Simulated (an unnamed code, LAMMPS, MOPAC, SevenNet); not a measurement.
Ladder of methods for the elastic constant C13 of wurtzite CdS

Reference value: 46.2 GPa (measured, temperature not stated, no zero-point or thermal correction; as tabulated in Oses et al. (2018), arXiv:1811.08464).

**Question.** What do ionic model grunwald2012, PM7 semi-empirical Hartree-Fock (MOPAC), SevenNet-l3i5, LDA, PBE, PBEsol, r²SCAN, B3LYP (VWN-RPA form), Hartree–Fock give, and how far is each from the reference?

**Answer.** 
```csv
level (code),value (GPa),cell (Å³/atom),difference (%)
"ionic model grunwald2012 (rigid ions, LAMMPS)",42.0,24.71,-9.1
PM7 semi-empirical Hartree-Fock (MOPAC),97.5,25.81,+111
SevenNet-l3i5,38.9,26.23,-15.8
LDA (unnamed code),50.6,23.85,+9.5
PBE (unnamed code),37.3,26.03,-19.3
PBEsol (unnamed code),45.0,24.71,-2.6
r²SCAN (unnamed code),44.6,25.40,-3.5
B3LYP (VWN-RPA form) (unnamed code),35.7,26.63,-23
Hartree–Fock (unnamed code),37.5,27.52,-18.8
```

Leaving aside ionic model grunwald2012 (such potentials are often fitted to it): The reference's temperature isn't stated, so close values are not ranked against it. Off by more than 25 %, or 35 % on the side where a correction would as a rule narrow the miss (bounds picked here): PM7 semi-empirical Hartree-Fock (MOPAC) (+111 %).

The measured value isn't corrected to a static lattice, so vibrations enter the comparison.  PM7 semi-empirical Hartree-Fock (MOPAC): the method was fitted mainly to molecules. PM7 semi-empirical Hartree-Fock (MOPAC): the run uses a supercell at the zone centre in place of a k mesh. Each level is taken at its own relaxed cell. Cutoffs and k meshes differ between the levels. The unnamed code's density-functional and Hartree–Fock values are scalar-relativistic unless marked +SOC, with PAW data made under PBE.

Empirical potentials (ionic model grunwald2012) are fitted to chosen data: where that held the value shown, agreement is built in, and what lay outside the fit can be far off. Machine-learned potentials (SevenNet-l3i5) are trained on DFT data: a solid inside that data is no test of them.

Differences are worked out from the printed values.

The unnamed code is an electronic-structure program.
